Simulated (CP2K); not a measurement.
# C2H4O (SMILES CC=O) at PM6

Aim: the vertical ionisation energy of C2H4O at PM6, from 2 runs. 

Program for the calculation: CP2K 2026.2.

3 further runs of the same task are left out: 3 that didn't finish.

**Measured values to compare with.**

NIST CCCBDB quotes, for the gas: dipole moment 2.69 D.

The runs below are set against these values where they give the same quantity.

## Step 1: The system as given

The species is C2H4O (7 atoms), meant as a singlet with charge 0. SMILES: `CC=O`. The shape is that of a PBE0-D4/def2-TZVP optimisation.

Bond lengths: C1–C2 1.494 Å, C2–O3 1.200 Å, C1–H4 1.095 Å, C1–H5 1.089 Å, C1–H6 1.095 Å, C2–H7 1.113 Å. Angles: C1–C2–O3 124.8°, C1–C2–H7 115.0°, O3–C2–H7 120.2°, C2–C1–H4 109.4°, C2–C1–H5 110.9°, C2–C1–H6 109.4°, H4–C1–H5 110.2°, H4–C1–H6 106.5°, H5–C1–H6 110.2°.

## Step 2: A single-point energy at PM6

Input file gas.inp:

```
&GLOBAL
   PROJECT gas
   RUN_TYPE ENERGY
   PRINT_LEVEL MEDIUM
&END GLOBAL

&FORCE_EVAL
   METHOD QS
   &DFT
      &QS
         METHOD PM6
         EPS_DEFAULT 1.0E-10
         &SE
            &COULOMB
               CUTOFF [angstrom] 50
               RC_RANGE [angstrom] 0
            &END COULOMB
            &EXCHANGE
               CUTOFF [angstrom] 50
               RC_RANGE [angstrom] 0
            &END EXCHANGE
         &END SE
      &END QS
      &POISSON
         PERIODIC NONE
         POISSON_SOLVER ANALYTIC
      &END POISSON
      &SCF
         SCF_GUESS ATOMIC
         EPS_SCF 1.0E-07
         MAX_SCF 80
         ADDED_MOS 2
         &DIAGONALIZATION
            ALGORITHM STANDARD
         &END DIAGONALIZATION
         &MIXING
            METHOD DIRECT_P_MIXING
            ALPHA 0.4
         &END MIXING
      &END SCF
      &PRINT
         &MOMENTS
            PERIODIC F
            REFERENCE COM
            MAX_MOMENT 1
         &END MOMENTS
         &MO ON
            ENERGIES T
            OCCUPATION_NUMBERS T
            NDIGITS 6
            &EACH
               QS_SCF 0
            &END EACH
            ADD_LAST NUMERIC
         &END MO
         &HIRSHFELD OFF
         &END HIRSHFELD
      &END PRINT
   &END DFT
   ! structure
   &SUBSYS
      ! box in angstrom
      &CELL
         ABC 19 18.2 18.8
         PERIODIC NONE
      &END CELL
      &COORD
         C     -0.499870     0.318980    -0.256180
         C      0.667960    -0.423170     0.307880
         O      1.559240    -0.892950    -0.343730
         H     -1.426940    -0.181110     0.041630
         H     -0.436060     0.378160    -1.341720
         H     -0.535360     1.324010     0.176110
         H      0.671030    -0.523920     1.416030
      &END COORD
      &TOPOLOGY
         &CENTER_COORDINATES
         &END CENTER_COORDINATES
      &END TOPOLOGY
   &END SUBSYS
&END FORCE_EVAL
```

The run is started by

```
$ OMP_NUM_THREADS=1 cp2k.psmp gas.inp > gas.out
```

Standard output, shortened:

```text
CP2K| version string:                                       CP2K version 2026.2
[...]
 GLOBAL| Method name                                                        CP2K
[...]
 GLOBAL| Run type                                                         ENERGY
[...]
                             - Atoms:                                          7
[...]
                             - Spherical basis functions:                     16
[...]
 Number of electrons:                                                         18
[...]
     1 P_Mix/Diag. 0.40E+00    0.0     0.83509300       -16.9477699364 -1.69E+01
[...]
    21 DIIS/Diag.  0.48E-07    0.0     0.00000004       -21.7037016560  1.07E-14
  *** SCF run converged in    21 steps ***
  Core-core repulsion energy [eV]:                            905.75648574115303
  Core Hamiltonian energy [eV]:                              -968.47077676113668
  Two-electron integral energy [eV]:                        -1055.74693170162959
  Electronic energy [eV]:                                   -1496.34424261195159
  Total energy [eV]:                                         -590.58775687079844
  Atomic reference energy [eV]:                               588.95934037273184
  Heat of formation [kcal/mol]:                               -37.55217951917177
[...]
 SE_DIPOLE| Moment [Debye]          2.47434331      -1.33080424      -1.51075675
 SE_DIPOLE| Derivative [a.u.]       0.00000000       0.00000000       0.00000000
 ENERGY| Total FORCE_EVAL ( QS ) energy [hartree]            -21.703701656044316
[...]
```

Run time: 0.2 s. Hardware: 1 thread of Arm Neoverse V2, shared host.

## Step 3: The doublet cation

Input file molecule.inp:

```
&GLOBAL
  PROJECT molecule
  RUN_TYPE ENERGY
  PRINT_LEVEL MEDIUM
&END GLOBAL
&FORCE_EVAL
  METHOD QS
  &DFT
    CHARGE 1
    MULTIPLICITY 2
    UKS T
    &QS
      METHOD PM6
      EPS_DEFAULT 1.0E-10
      &SE
        &COULOMB
          CUTOFF [angstrom] 50
          RC_RANGE [angstrom] 0
        &END COULOMB
        &EXCHANGE
          CUTOFF [angstrom] 50
          RC_RANGE [angstrom] 0
        &END EXCHANGE
      &END SE
    &END QS
    &POISSON
      PERIODIC NONE
      POISSON_SOLVER ANALYTIC
    &END POISSON
    &SCF
      SCF_GUESS ATOMIC
      EPS_SCF 1.0E-07
      MAX_SCF 80
      ADDED_MOS 2
      &DIAGONALIZATION
        ALGORITHM STANDARD
      &END DIAGONALIZATION
      &MIXING
        METHOD DIRECT_P_MIXING
        ALPHA 0.4
      &END MIXING
    &END SCF
    &PRINT
      &MOMENTS
        PERIODIC F
        REFERENCE COM
        MAX_MOMENT 1
      &END MOMENTS
      &MO ON
        ENERGIES T
        OCCUPATION_NUMBERS T
        NDIGITS 6
        &EACH
          QS_SCF 0
        &END EACH
        ADD_LAST NUMERIC
      &END MO
      &HIRSHFELD OFF
      &END HIRSHFELD
    &END PRINT
  &END DFT
  &SUBSYS
    &CELL
      ABC 19 18.2 18.8
      PERIODIC NONE
    &END CELL
    &COORD
      C     -0.499870     0.318980    -0.256180
      C      0.667960    -0.423170     0.307880
      O      1.559240    -0.892950    -0.343730
      H     -1.426940    -0.181110     0.041630
      H     -0.436060     0.378160    -1.341720
      H     -0.535360     1.324010     0.176110
      H      0.671030    -0.523920     1.416030
    &END COORD
    &TOPOLOGY
      &CENTER_COORDINATES
      &END CENTER_COORDINATES
    &END TOPOLOGY
  &END SUBSYS
&END FORCE_EVAL
```

The run is started by

```
$ OMP_NUM_THREADS=1 cp2k.psmp -i molecule.inp -o molecule.out
```

Standard output, shortened:

```text
CP2K| version string:                                       CP2K version 2026.2
[...]
 GLOBAL| Method name                                                        CP2K
[...]
 GLOBAL| Run type                                                         ENERGY
[...]
                             - Atoms:                                          7
[...]
                             - Spherical basis functions:                     16
[...]
 Number of electrons:                                                          9
[...]
     1 P_Mix/Diag. 0.40E+00    0.0     0.40897758       -16.4903042188 -1.65E+01
[...]
    28 DIIS/Diag.  0.56E-07    0.0     0.00000007       -21.3451147618 -2.03E-13
  *** SCF run converged in    28 steps ***
  Core-core repulsion energy [eV]:                            905.75648574115303
  Core Hamiltonian energy [eV]:                              -918.05810741181426
  Two-electron integral energy [eV]:                        -1137.05697915087421
  Electronic energy [eV]:                                   -1486.58659698725137
  Total energy [eV]:                                         -580.83011124609823
  Atomic reference energy [eV]:                               588.95934037273184
  Heat of formation [kcal/mol]:                               187.46449196397683
[...]
 SE_DIPOLE| Moment [Debye]          0.60174408      -0.20841543      -1.65771225
 SE_DIPOLE| Derivative [a.u.]       0.00000000       0.00000000       0.00000000
 ENERGY| Total FORCE_EVAL ( QS ) energy [hartree]            -21.345114761818824
[...]
```

Run time: 0.24 s. Hardware: 1 thread of Arm Neoverse V2, shared host.

## Step 4: Outcome

Level: PM6.

| quantity | value |
| --- | --- |
| singlet C2H4O: total energy | -21.70370 Eh |
| singlet C2H4O: dipole moment | 3.19 D |
| singlet C2H4O: HOMO energy | -10.23 eV |
| singlet C2H4O: LUMO energy | 0.44 eV |
| singlet C2H4O: HOMO–LUMO gap | 10.68 eV |
| singlet C2H4O: heat of formation | -37.6 kcal/mol |
| doublet cation: total energy | -21.34511 Eh |
| doublet cation: HOMO energy (highest over α and β) | -19.37 eV |
| doublet cation: LUMO energy (lowest over α and β) | -9.30 eV |
| doublet cation: heat of formation | 187.5 kcal/mol |
| vertical ionisation energy (to the doublet cation) | 9.758 eV |

Removing an electron at fixed nuclei costs 9.76 eV (941 kJ/mol). The measured dipole moment is 2.69 D (NIST CCCBDB); the computed value is 0.50 D (19 %) too high.
